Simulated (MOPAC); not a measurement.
**C4H11N (diethylamine): AM1**

Wanted: a geometry optimisation of C4H11N (diethylamine). 

Program for the calculation: MOPAC 23.2.5.

8 further runs of the same task are left out: 1 that didn't finish, 7 set aside as unsound or not needed.

**Measured values to compare with.**

From CRC Handbook of Chemistry and Physics, for the gas at 298.15 K: heat of formation -17.3 kcal/mol.

The runs below are set against these values where they give the same quantity.

## 1. The system as given

The species is C4H11N (16 atoms), meant as a singlet with charge 0. SMILES: `CCNCC`. All atoms were displaced at random from a relaxed shape. The run starts from this shape.

Bond lengths: C1–C2 1.539 Å, C2–N3 1.424 Å, N3–C4 1.474 Å, C4–C5 1.516 Å, C1–H6 1.098 Å, C1–H7 1.099 Å, C1–H8 1.083 Å, C2–H9 1.093 Å, C2–H10 1.092 Å, N3–H11 1.007 Å, C4–H12 1.092 Å, C4–H13 1.111 Å, C5–H14 1.096 Å, C5–H15 1.075 Å, C5–H16 1.073 Å. Some angles: C1–C2–N3 115.5°, C2–N3–C4 116.1°, N3–C4–C5 109.7°, C1–C2–H9 109.2°, C1–C2–H10 108.1°, N3–C2–H9 108.8°, N3–C2–H10 107.1°, C2–C1–H6 110.5°, C2–C1–H7 110.6°, C2–C1–H8 110.9°.

## 2. A geometry optimisation at AM1

The input, calc.mop:

```
MULLIK CYCLES=300 GNORM=0.02 BONDS DISP EF AM1 AUX(PRECISION=9) THREADS=1
C4H11N

C -1.728136 1 -0.526723 1 -1.214912 1
C -0.583610 1 -1.264450 1 -0.497268 1
N 0.053611 1 -0.537675 1 0.549081 1
C 0.846669 1 0.633987 1 0.136082 1
C 1.629029 1 1.163984 1 1.321134 1
H -2.193832 1 -1.177723 1 -1.966360 1
H -1.344812 1 0.355211 1 -1.747708 1
H -2.487606 1 -0.214034 1 -0.509019 1
H 0.170365 1 -1.558353 1 -1.231628 1
H -0.991745 1 -2.174658 1 -0.053180 1
H -0.589600 1 -0.276089 1 1.278524 1
H 1.532492 1 0.288013 1 -0.639954 1
H 0.222895 1 1.454630 1 -0.279279 1
H 2.258855 1 0.360936 1 1.721642 1
H 2.253031 1 1.986707 1 1.022550 1
H 0.969243 1 1.486577 1 2.103324 1
```

The run is started by

```sh
mopac calc.mop
```

calc.out:

```text
MOPAC v23.2.5
AM1 CALCULATION RESULTS
[...]
 *  GNORM      - EXIT WHEN GRADIENT NORM DROPS BELOW 0.020
[...]
           Empirical Formula: C4 H11 N  =    16 atoms
      MOLECULAR POINT GROUP   :   C1
[...]
 CYCLE:     1 TIME:   0.000 TIME LEFT:  2.00D  GRAD.:   112.977 HEAT: -13.33252
[...]
 CYCLE:   119 TIME:   0.008 TIME LEFT:  2.00D  GRAD.:     0.044 HEAT: -18.83954
[...]
     SCF FIELD WAS ACHIEVED
[...]
                              SUM =        -18.83954 KCAL/MOL = FINAL HEAT OF FORMATION
          TOTAL ENERGY            =       -871.24361 EV
          ELECTRONIC ENERGY       =      -3488.07491 EV
          CORE-CORE REPULSION     =       2616.83130 EV
          COSMO AREA              =        130.69 SQUARE ANGSTROMS
          COSMO VOLUME            =        117.22 CUBIC ANGSTROMS
          GRADIENT NORM           =          0.04446          =       0.01112 PER ATOM
          IONIZATION POTENTIAL    =          9.334120 EV
          HOMO LUMO ENERGIES (EV) =         -9.334  3.310
          NO. OF FILLED LEVELS    =         16
          MOLECULAR WEIGHT        =         73.1376         POINT GROUP:  C1
[...]
                             CARTESIAN COORDINATES
   1    C       -1.783628328    -0.463360975    -1.132759350
   2    C       -0.602991053    -1.236783736    -0.564465447
   3    N        0.121453614    -0.628048062     0.528409139
   4    C        0.966648772     0.485369321     0.141133713
   5    C        1.542536008     1.246228397     1.324000218
   6    H       -2.263705073    -1.063305081    -1.942316759
   7    H       -1.456673435     0.512778423    -1.564740947
   8    H       -2.547393137    -0.260925391    -0.343922749
   9    H        0.126589944    -1.446723766    -1.397090240
  10    H       -0.978041685    -2.230134437    -0.182545794
  11    H       -0.511092166    -0.349223258     1.255815266
  12    H        1.814410585     0.059568896    -0.468511129
  13    H        0.421453082     1.221806097    -0.522077339
[...]
              NET ATOMIC CHARGES AND DIPOLE CONTRIBUTIONS
  ATOM NO.   TYPE          CHARGE      No. of ELECS.   s-Pop       p-Pop
    1          C          -0.251447        4.2514     1.23340     3.01804
    2          C          -0.077767        4.0778     1.22320     2.85457
    3          N          -0.299636        5.2996     1.59258     3.70706
    4          C          -0.077668        4.0777     1.22416     2.85351
    5          C          -0.215864        4.2159     1.22704     2.98883
    6          H           0.080444        0.9196     0.91956
    7          H           0.074467        0.9255     0.92553
    8          H           0.072767        0.9272     0.92723
    9          H           0.088761        0.9112     0.91124
   10          H           0.089290        0.9107     0.91071
   11          H           0.150446        0.8496     0.84955
   12          H           0.087091        0.9129     0.91291
[...]
 DIPOLE           X         Y         Z       TOTAL
 POINT-CHG.     0.029     0.172    -0.288     0.337
 HYBRID        -0.726     0.747    -0.208     1.062
 SUM           -0.698     0.919    -0.496     1.256
[...]
 * JOB ENDED NORMALLY *
[...]
```

It took 0.38 s on 1 thread of Arm Neoverse V2, shared host.

Step by step:

| step | energy from the first frame kept (eV) | largest force (eV/Å) |
| --- | --- | --- |
| 0 | 0.0000 | 1.8240 |
| 5 | -0.2096 | 0.1854 |
| 10 | -0.2230 | 0.3467 |
| 15 | -0.2282 | 0.0706 |
| 20 | -0.2293 | 0.0390 |
| 25 | -0.2306 | 0.0414 |
| 30 | -0.2319 | 0.0399 |
| 35 | -0.2339 | 0.0284 |
| 40 | -0.2347 | 0.0167 |
| 45 | -0.2358 | 0.0501 |
| 50 | -0.2377 | 0.0370 |
| 55 | -0.2381 | 0.0118 |
| 60 | -0.2382 | 0.0162 |
| 65 | -0.2386 | 0.0174 |
| 70 | -0.2387 | 0.0025 |
| 75 | -0.2387 | 0.0102 |
| 80 | -0.2388 | 0.0094 |
| 85 | -0.2388 | 0.0103 |
| 90 | -0.2388 | 0.0066 |
| 95 | -0.2388 | 0.0008 |
| 100 | -0.2388 | 0.0021 |
| 105 | -0.2388 | 0.0013 |
| 110 | -0.2388 | 0.0035 |
| 115 | -0.2388 | 0.0028 |
| 118 | -0.2388 | 0.0009 |

After the run. Bond lengths: C1–C2 1.522 Å, C2–N3 1.446 Å, N3–C4 1.451 Å, C4–C5 1.520 Å, C1–H6 1.116 Å, C1–H7 1.116 Å, C1–H8 1.117 Å, C2–H9 1.127 Å, C2–H10 1.128 Å, N3–H11 1.003 Å, C4–H12 1.128 Å, C4–H13 1.131 Å, C5–H14 1.116 Å, C5–H15 1.116 Å, C5–H16 1.117 Å. Some angles: C1–C2–N3 117.2°, C2–N3–C4 114.4°, N3–C4–C5 113.4°, C1–C2–H9 108.7°, C1–C2–H10 108.4°, N3–C2–H9 108.2°, N3–C2–H10 106.3°, C2–C1–H6 109.4°, C2–C1–H7 111.2°, C2–C1–H8 111.0°.

## 3. Results

Level: AM1.

| quantity | value |
| --- | --- |
| total energy at the end | -32.01761 Eh |
| dipole moment | 1.26 D |
| HOMO energy | -9.33 eV |
| LUMO energy | 3.31 eV |
| HOMO–LUMO gap | 12.64 eV |
| heat of formation | -18.8 kcal/mol |

What this shows: At the final geometry: Bond lengths: C1–C2 1.522 Å, C2–N3 1.446 Å, N3–C4 1.451 Å, C4–C5 1.520 Å, C1–H6 1.116 Å, C1–H7 1.116 Å, C1–H8 1.117 Å, C2–H9 1.127 Å, C2–H10 1.128 Å, N3–H11 1.003 Å, C4–H12 1.128 Å, C4–H13 1.131 Å, C5–H14 1.116 Å, C5–H15 1.116 Å, C5–H16 1.117 Å. Some angles: C1–C2–N3 117.2°, C2–N3–C4 114.4°, N3–C4–C5 113.4°, C1–C2–H9 108.7°, C1–C2–H10 108.4°, N3–C2–H9 108.2°, N3–C2–H10 106.3°, C2–C1–H6 109.4°, C2–C1–H7 111.2°, C2–C1–H8 111.0°. The optimisation took 118 steps and changed the energy by -0.239 eV. Mulliken charges run from -0.39 on N3 to +0.20 on H11. The measured heat of formation at 298 K is -17.3 kcal/mol (CRC Handbook of Chemistry and Physics); the method is off by -1.6 kcal/mol.
